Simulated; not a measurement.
# CH3 (doublet): one geometry, many settings at distance C1–H3 = 1.162 Å

Aim: run CH3 (doublet) at one geometry under a spread of methods and options, and see what each costs and gives.

The runs use an electronic-structure code, Gaussian basis; the settings change from run to run.

14 further runs of the same task are left out: 11 that didn't finish, 3 set aside as unsound or not needed.

**1. The geometry**

The geometry derives from a PBE0/def2-TZVP stationary point (not a proven minimum). One bond is set to the value named and the two fragments are kept rigid.

4 atoms, charge 0, spin multiplicity 2.

Atoms are counted from 1 here; the program's logs count them from 0.

Bond lengths: C1–H2 1.080 Å, C1–H3 1.162 Å, C1–H4 1.080 Å. Angles: H2–C1–H3 120.0°, H2–C1–H4 120.0°, H3–C1–H4 120.0°.

**2. CASCI(1,7)/def2-mTZVP**

The input, in.yaml:

```yaml
crystal:
  periodic: [false, false, false]
  atoms:
    - {symbol: C, position_ang: [0.002810, -0.004724, 0.000014]}
    - {symbol: H, position_ang: [1.082741, 0.009300, -0.000307]}
    - {symbol: H, position_ang: [-0.591209, 0.993964, -0.002928]}
    - {symbol: H, position_ang: [-0.525011, -0.946978, 0.003069]}
basis:
  gaussian: {orbitals: def2-mTZVP}
magnetization: {spin_polarized: false, initial_magnetization: 1}
correlation: {active_space: {window: {electrons: 1, orbitals: 7}, fixed_orbitals: true}}
scf: {lower_state_search: off}
output: {forces: true}
```

Run with:

```bash
$ dft run in.yaml --threads 1 --pin off --events-out ev --progress --plain --max-ram 2393MiB
```

Log:

```text
Functional definition: HF
  name "HF"
  cite "Fock, Z. Phys. 61, 126 (1930) doi:10.1007/BF01340294"
  parent pbe
  exchange = exact_x
  correlation = 0
these checks for a lower state are left out or cut short: starts, cluster_reference, orbital_swaps, neighbouring_geometries, increment
284 factors; integrals over basis functions are off by at most 1.3e-3 eV
mean field evaluation 1: about -1075.9322 eV, gradient 1.4e1 eV
mean field evaluation 2: about -1075.9324 eV, gradient 1.4e1 eV
mean field evaluation 4: about -1076.5012 eV, gradient 1.4e0 eV
mean field evaluation 8: about -1076.5069 eV, gradient 1.7e-4 eV
mean field -1076.50687263 eV, -39.5608978866 hartree, gradient 1.1e-6 eV, S^2 0.750000; 0 other end points of the search recorded, 0 dependent functions left out
reference -1076.50687263 eV, -39.5608978866 hartree; 5, 4 occupied and 23, 24 virtual orbitals, 284 factors
state -1076.50687263 eV, -39.5608978866 hartree
the calculation of the forces begins
Total energy: -1076.50687263 eV, -39.5608978866 hartree
Atom 0 at     0.002810    -0.004724     0.000014 Å, force    -1.169908     1.966898    -0.005794 eV/Å
Atom 1 at     1.082741     0.009300    -0.000307 Å, force    -0.407065     0.064425    -0.000095 eV/Å
Atom 2 at    -0.591209     0.993964    -0.002928 Å, force     1.439275    -2.419769     0.007128 eV/Å
Atom 3 at    -0.525011    -0.946978     0.003069 Å, force     0.137698     0.388446    -0.001239 eV/Å
Dipole moment:     0.004489    -0.007548     0.000022 e Å
Checks for a lower state left out: starts, cluster_reference, orbital_swaps, neighbouring_geometries, increment
```

It took 0.15 s on 1 thread of Arm Neoverse V1, shared host.

From the report: 1 determinant; active occupations 1.00, 0.00, 0.00, 0.00, 0.00, 0.00, 0.00. With so small a space the active step adds no correlation: the energy is the mean field's.

**3. MP2 on ROHF/aug-cc-pVDZ**

Edit in.yaml of step 2 so:

```diff
@@ -8,6 +8,4 @@
 basis:
-  gaussian: {orbitals: def2-mTZVP}
+  gaussian: {orbitals: aug-cc-pVDZ}
 magnetization: {spin_polarized: false, initial_magnetization: 1}
-correlation: {active_space: {window: {electrons: 1, orbitals: 7}, fixed_orbitals: true}}
-scf: {lower_state_search: off}
-output: {forces: true}
+correlation: {method: mp2, electrons: valence}
```

Launched as before.

Log:

```text
Functional definition: HF
  name "HF"
  cite "Fock, Z. Phys. 61, 126 (1930) doi:10.1007/BF01340294"
  parent pbe
  exchange = exact_x
  correlation = 0
489 factors; integrals over basis functions are off by at most 1.1e-3 eV
mean field evaluation 1: about -1075.7597 eV, gradient 1.5e1 eV
mean field evaluation 2: about -1075.7597 eV, gradient 1.5e1 eV
mean field evaluation 4: about -1076.4011 eV, gradient 1.5e0 eV
mean field evaluation 8: about -1076.4089 eV, gradient 4.3e-4 eV
mean field -1076.40894422 eV, -39.5572990840 hartree, gradient 1.2e-6 eV, S^2 0.750000; 0 other end points of the search recorded, 0 dependent functions left out
mean field evaluation 16: about -1076.5240 eV, gradient 3.6e-1 eV
1 core orbitals not correlated: weight in the atoms' cores, before any rotation towards them, 1.000 or more for the frozen orbitals, at most 0.000 for the correlated occupied ones
reference -1076.40894422 eV, -39.5572990840 hartree; 4, 3 occupied and 45, 46 virtual orbitals, 489 factors
second order -3.68237926 eV of doubles, -0.06658618 eV of singles
Total energy: -1080.15790966 eV, -39.6950710227 hartree
```

It took 0.24 s on 1 thread of Arm Neoverse V1, shared host.

**4. HF/STO-3G**

Edit in.yaml of step 3 so:

```diff
@@ -8,4 +8,6 @@
 basis:
-  gaussian: {orbitals: aug-cc-pVDZ}
-magnetization: {spin_polarized: false, initial_magnetization: 1}
-correlation: {method: mp2, electrons: valence}
+  gaussian: {orbitals: STO-3G}
+magnetization: {spin_polarized: true, initial_magnetization: 1}
+hamiltonian: {xc: hf}
+scf: {lower_state_search: off}
+output: {forces: true, orbitals: {seedname: orbitals}}
```

Launched as before.

Log:

```text
Functional definition: HF
  name "HF"
  cite "Fock, Z. Phys. 61, 126 (1930) doi:10.1007/BF01340294"
  parent pbe
  exchange = exact_x
  correlation = 0
these checks for a lower state are left out or cut short: stability, starts, cluster_reference, orbital_swaps, neighbouring_geometries, increment
100 factors; integrals over basis functions are off by at most 6.6e-6 eV
mean field evaluation 1: about -1062.9330 eV, gradient 4.9e0 eV
mean field evaluation 2: about -1062.9442 eV, gradient 4.9e0 eV
mean field evaluation 4: about -1063.1743 eV, gradient 6.8e-1 eV
mean field evaluation 8: about -1063.1834 eV, gradient 8.8e-3 eV
mean field -1063.18340546 eV, -39.0712694992 hartree, gradient 2.0e-6 eV, S^2 0.767793; 0 other end points of the search recorded, 0 dependent functions left out
the calculation of the forces begins
reference -1063.18340546 eV, -39.0712694992 hartree; 5, 4 occupied and 3, 4 virtual orbitals, 100 factors
Total energy: -1063.18340546 eV, -39.0712694992 hartree
Atom 0 at     0.002810    -0.004724     0.000014 Å, force    -1.617019     2.718598    -0.008008 eV/Å
Atom 1 at     1.082741     0.009300    -0.000307 Å, force    -0.040697     0.055432    -0.000161 eV/Å
Atom 2 at    -0.591209     0.993964    -0.002928 Å, force     1.686998    -2.836251     0.008355 eV/Å
Atom 3 at    -0.525011    -0.946978     0.003069 Å, force    -0.029282     0.062221    -0.000185 eV/Å
Dipole moment:     0.000372    -0.000625     0.000002 e Å
Checks for a lower state left out: stability, starts, cluster_reference, orbital_swaps, neighbouring_geometries, increment
```

Wall time 0.06 s (1 thread of Arm Neoverse V1, shared host).

From the report: ⟨S²⟩ of the determinant 0.768 (pure doublet: 0.75).

**5. CCSDT on UHF/6-31G**

Edit in.yaml of step 4 so:

```diff
@@ -8,6 +8,4 @@
 basis:
-  gaussian: {orbitals: STO-3G}
+  gaussian: {orbitals: 6-31G}
 magnetization: {spin_polarized: true, initial_magnetization: 1}
-hamiltonian: {xc: hf}
-scf: {lower_state_search: off}
-output: {forces: true, orbitals: {seedname: orbitals}}
+correlation: {method: ccsdt, electrons: all}
```

Launched as before.

Log:

```text
Functional definition: HF
  name "HF"
  cite "Fock, Z. Phys. 61, 126 (1930) doi:10.1007/BF01340294"
  parent pbe
  exchange = exact_x
  correlation = 0
339 factors; integrals over basis functions are off by at most 9.0e-8 eV
mean field evaluation 1: about -1075.5472 eV, gradient 8.2e0 eV
mean field evaluation 2: about -1075.5443 eV, gradient 8.2e0 eV
mean field evaluation 4: about -1075.9687 eV, gradient 9.0e-1 eV
mean field evaluation 8: about -1075.9808 eV, gradient 3.1e-3 eV
mean field evaluation 16: about -1075.9844 eV, gradient 1.9e-2 eV
mean field -1075.98076759 eV, -39.5415638829 hartree, gradient 1.9e-6 eV, S^2 0.764121; 1 other end points of the search recorded, 0 dependent functions left out
reference -1075.98076759 eV, -39.5415638829 hartree; 5, 4 occupied and 10, 11 virtual orbitals, 339 factors
second order -2.12260058 eV of doubles, -0.00000000 eV of singles
cycle   1  -2.46584060 eV  change   -3.4e-1 eV  update   4.1e-2
cycle   2  -2.65059266 eV  change   -1.8e-1 eV  update   1.9e-2
cycle   3  -2.66569951 eV  change   -1.5e-2 eV  update   6.6e-3
cycle   4  -2.66958916 eV  change   -3.9e-3 eV  update   2.9e-3
cycle   5  -2.66996329 eV  change   -3.7e-4 eV  update   9.0e-4
cycle   6  -2.67025136 eV  change   -2.9e-4 eV  update   2.7e-4
cycle   7  -2.67029612 eV  change   -4.5e-5 eV  update   9.8e-5
cycle   8  -2.67025588 eV  change    4.0e-5 eV  update   3.1e-5
cycle   9  -2.67026357 eV  change   -7.7e-6 eV  update   1.1e-5
cycle  10  -2.67026366 eV  change   -9.2e-8 eV  update   4.3e-6
cycle  11  -2.67026265 eV  change    1.0e-6 eV  update   1.5e-6
cycle  12  -2.67026295 eV  change   -3.0e-7 eV  update   4.4e-7
Total energy: -1078.65103054 eV, -39.6396942365 hartree
```

Run time: 0.9 s. Hardware: 1 thread of Arm Neoverse V1, shared host.

From the report: ⟨S²⟩ of the determinant 0.764 (pure doublet: 0.75); correlation -2.6703 eV; T1 0.006; largest double amplitude 0.05.

**6. MP2 on ROHF/6-31G**

Edit in.yaml of step 5 so:

```diff
@@ -8,4 +8,5 @@
 basis:
-  gaussian: {orbitals: 6-31G}
-magnetization: {spin_polarized: true, initial_magnetization: 1}
-correlation: {method: ccsdt, electrons: all}
+  gaussian: {orbitals: 6-31G, fitting: {mean_field: def2-universal-jkfit}}
+magnetization: {spin_polarized: false, initial_magnetization: 1}
+correlation: {method: mp2, electrons: valence}
+output: {forces: true}
```

Same command.

Log:

```text
Functional definition: HF
  name "HF"
  cite "Fock, Z. Phys. 61, 126 (1930) doi:10.1007/BF01340294"
  parent pbe
  exchange = exact_x
  correlation = 0
129 factors; integrals over basis functions are off by at most 6.2e-2 eV
mean field evaluation 1: about -1075.5307 eV, gradient 1.1e1 eV
mean field evaluation 2: about -1075.8648 eV, gradient 2.3e0 eV
mean field evaluation 4: about -1075.8885 eV, gradient 6.9e-2 eV
mean field -1075.88854253 eV, -39.5381746745 hartree, gradient 2.3e-6 eV, S^2 0.750000; 0 other end points of the search recorded, 0 dependent functions left out
mean field evaluation 8: about -1075.5441 eV, gradient 8.2e0 eV
1 core orbitals not correlated: weight in the atoms' cores, before any rotation towards them, 1.000 or more for the frozen orbitals, at most 0.000 for the correlated occupied ones
reference -1075.88854253 eV, -39.5381746745 hartree; 4, 3 occupied and 10, 11 virtual orbitals, 129 factors
second order -2.11458826 eV of doubles, -0.04170533 eV of singles
the calculation of the forces begins
Total energy: -1078.04483612 eV, -39.6174170023 hartree
Atom 0 at     0.002810    -0.004724     0.000014 Å, force    -1.200574     2.018454    -0.005946 eV/Å
Atom 1 at     1.082741     0.009300    -0.000307 Å, force     0.108323     0.080306    -0.000277 eV/Å
Atom 2 at    -0.591209     0.993964    -0.002928 Å, force     1.214525    -2.041909     0.006015 eV/Å
Atom 3 at    -0.525011    -0.946978     0.003069 Å, force    -0.122273    -0.056851     0.000208 eV/Å
Dipole moment:     0.003948    -0.006637     0.000020 e Å
```

It took 0.09 s on 1 thread of Arm Neoverse V1, shared host.

(Part 1 of 2 ends here.)
